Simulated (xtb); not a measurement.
xtb input (GFN2-xTB):

```bash
xtb mol.xyz --gfn 2 --ohess tight --chrg -1 --uhf 0
```
mol.xyz:
```
10

N      0.01543862    -0.00320954     1.38039646
C     -0.03440946    -0.03029299    -1.44382422
C      0.01251938     1.15012989     0.66849962
C      0.00084543    -1.14538942     0.65714928
C      0.03349099    -1.16282434    -0.73246029
C      0.00392060     1.22252916    -0.67595610
H     -0.01780727     2.03830179     1.29488914
H     -0.03929294    -2.04374260     1.23494036
H      0.03680916    -2.12689040    -1.23153900
H      0.03306097     2.15053834    -1.23381874
```

Output:

```
           -------------------------------------------------
          |                Calculation Setup                |
           -------------------------------------------------

           -------------------------------------------------
          |                 G F N 2 - x T B                 |
           -------------------------------------------------

        Reference                      10.1021/acs.jctc.8b01176
      * Hamiltonian:
        H0-scaling (s, p, d)           1.850000    2.230000    2.230000
        zeta-weighting                 0.500000
      * Dispersion:
        s8                             2.700000
        a1                             0.520000
        a2                             5.000000
        s9                             5.000000
      * Repulsion:
        kExp                           1.500000    1.000000
        rExp                           1.000000
      * Coulomb:
        alpha                          2.000000
        third order                    shell-resolved
        anisotropic                    true
        a3                             3.000000
        a5                             4.000000
        cn-shift                       1.200000
        cn-exp                         4.000000
        max-rad                        5.000000

          ...................................................
          :                      SETUP                      :
          :.................................................:
          :  # basis functions                  28          :
          :  # atomic orbitals                  28          :
          :  # shells                           16          :
          :  # electrons                        30          :
          :  max. iterations                   250          :
          :  Hamiltonian                  GFN2-xTB          :
          :  restarted?                      false          :
          :  GBSA solvation                  false          :
          :  PC potential                    false          :
          :  electronic temp.          300.0000000     K    :
          :  accuracy                    1.0000000          :
          :  -> integral cutoff          0.2500000E+02      :
          :  -> integral neglect         0.1000000E-07      :
          :  -> SCF convergence          0.1000000E-05 Eh   :
          :  -> wf. convergence          0.1000000E-03 e    :
          :  Broyden damping             0.4000000          :
          :  net charge                         -1          :
          :  unpaired electrons                  0          :
          ...................................................

 iter      E             dE          RMSdq      gap      omega  full diag
   1    -15.9478507 -0.159479E+02  0.558E+00    2.43       0.0  T
   2    -15.9888024 -0.409517E-01  0.398E+00    0.84       1.0  T
   3    -15.9975683 -0.876587E-02  0.187E+00    1.89       1.0  T
   4    -16.0058377 -0.826945E-02  0.482E-01    1.44       1.0  T
   5    -16.0073773 -0.153962E-02  0.157E-01    1.50       1.0  T
   6    -16.0074267 -0.493954E-04  0.552E-02    1.50       1.0  T
[...]
 * 8 selected distances

     #   Z          #   Z                                           value/Å
     1   7 N        3   6 C                                       1.3353032
     1   7 N        4   6 C                                       1.3354316
     4   6 C        5   6 C                                       1.3771857
     3   6 C        6   6 C                                       1.3772589 (max)
     3   6 C        7   1 H                                       1.0978730
     4   6 C        8   1 H                                       1.0979165
     5   6 C        9   1 H                                       1.0972550 (min)
     6   6 C       10   1 H                                       1.0973548

 * 3 distinct bonds (by element types)

   Z      Z             #   av. dist./Å        max./Å        min./Å
   1 H    6 C           4     1.0975998     1.0979165     1.0972550
   6 C    6 C           2     1.3772223     1.3772589     1.3771857
   6 C    7 N           2     1.3353674     1.3354316     1.3353032

           -------------------------------------------------
          |               Frequency Printout                |
           -------------------------------------------------
 projected vibrational frequencies (cm⁻¹)
eigval :       -0.00     0.00     0.00     0.00     0.00     0.00
eigval :      219.79   339.77   572.45   619.41   660.76   732.10
eigval :      875.07   899.51   914.69   978.99  1029.43  1095.54
eigval :     1100.24  1220.43  1226.30  1294.81  1374.99  1424.05
eigval :     1460.15  1575.04  2823.10  2824.31  2852.32  2870.72
 reduced masses (amu)
   1: 10.51   2: 10.93   3: 11.66   4: 11.56   5: 11.82   6: 11.10   7:  8.17   8: 11.50
   9: 12.00  10: 11.37  11:  9.40  12:  4.67  13:  3.63  14:  2.83  15:  4.65  16: 11.84
  17: 11.13  18:  7.60  19:  7.00  20:  6.93  21:  2.46  22:  4.97  23:  9.43  24:  7.35
  25: 11.72  26: 11.03  27:  1.67  28:  1.71  29:  1.81  30:  1.81
 IR intensities (km·mol⁻¹)
   1:  6.17   2:  6.80   3:  3.64   4:  8.55   5:  9.45   6:  4.77   7:  0.00   8: 21.71
   9:  0.09  10:  0.03  11:  0.16  12:  9.66  13:  0.00  14:  0.49  15:  0.00  16: 27.13
  17:  0.02  18: 11.61  19:  7.95  20:  0.72  21:  0.00  22:  6.46  23:  1.20  24: 20.96
  25:  7.86  26: 85.67  27:353.98  28:144.06  29:909.88  30: 19.02
 Raman intensities (Ä⁴*amu⁻¹)
   1:  0.00   2:  0.00   3:  0.00   4:  0.00   5:  0.00   6:  0.00   7:  0.00   8:  0.00
   9:  0.00  10:  0.00  11:  0.00  12:  0.00  13:  0.00  14:  0.00  15:  0.00  16:  0.00
  17:  0.00  18:  0.00  19:  0.00  20:  0.00  21:  0.00  22:  0.00  23:  0.00  24:  0.00
  25:  0.00  26:  0.00  27:  0.00  28:  0.00  29:  0.00  30:  0.00
 output can be read by thermo (or use thermo option).
 writing <g98.out> molden fake output.
 recommended (thermochemical) frequency scaling factor: 1.0
           -------------------------------------------------
          |             Thermodynamic Functions             |
           -------------------------------------------------

c2v symmetry found (for desy threshold:  0.10E+00) used in thermo

          ...................................................
          :                      SETUP                      :
          :.................................................:
          :  # frequencies                          24      :
          :  # imaginary freq.                       0      :
          :  linear?                             false      :
          :  only rotor calc.                    false      :
          :  symmetry                              c2v      :
          :  rotational number                       2      :
          :  scaling factor                  1.0000000      :
          :  rotor cutoff                   50.0000000 cm⁻¹ :
Note: The following floating-point exceptions are signalling: IEEE_UNDERFLOW_FLAG IEEE_DENORMAL
normal termination of xtb
          :  imag. cutoff                  -20.0000000 cm⁻¹ :
          :.................................................:

    mode    ω/cm⁻¹     T·S(HO)/kcal·mol⁻¹    T·S(FR)/kcal·mol⁻¹   T·S(vib)
   ------------------------------------------------------------------------
       1    219.79    -0.58462 ( 99.73%)    -0.61771 (  0.27%)    -0.58470
   ------------------------------------------------------------------------

   temp. (K)  partition function   enthalpy   heat capacity  entropy
                                   cal/mol     cal/K/mol   cal/K/mol   J/K/mol
 298.15  VIB   2.48                 1137.260     10.877      5.616
         ROT  0.403E+05              888.752      2.981     24.055
         INT  0.998E+05             2026.012     13.858     29.671
         TR   0.668E+27             1481.254      4.968     38.963
         TOT                        3507.2660    18.8259    68.6345   287.1667

       T/K    H(0)-H(T)+PV         H(T)/Eh          T*S/Eh         G(T)/Eh
   ------------------------------------------------------------------------
    298.15    0.558918E-02    0.761759E-01    0.326105E-01    0.435654E-01
   ------------------------------------------------------------------------

         :::::::::::::::::::::::::::::::::::::::::::::::::::::
         ::                  THERMODYNAMIC                  ::
         :::::::::::::::::::::::::::::::::::::::::::::::::::::
         :: total free energy         -15.712955000602 Eh   ::
         ::.................................................::
         :: total energy              -15.756520388245 Eh   ::
         :: zero point energy           0.070586668670 Eh   ::
         :: G(RRHO) w/o ZPVE           -0.027021281027 Eh   ::
         :: G(RRHO) contrib.            0.043565387643 Eh   ::
         :::::::::::::::::::::::::::::::::::::::::::::::::::::

optimized geometry written to: xtbopt.xyz

           -------------------------------------------------
          | TOTAL ENERGY              -15.756520388245 Eh   |
          | TOTAL ENTHALPY            -15.680344535504 Eh   |
          | TOTAL FREE ENERGY         -15.712955000602 Eh   |
          | GRADIENT NORM               0.000417853938 Eh/α |
          | HOMO-LUMO GAP               2.113237587344 eV   |
           -------------------------------------------------

------------------------------------------------------------------------
------------------------------------------------------------------------
 total:
 SCF:
 ANC optimizer:
 analytical hessian:
```

It need not be the lowest isomer of its formula. Whether it binds its extra electron was not tested at this geometry.
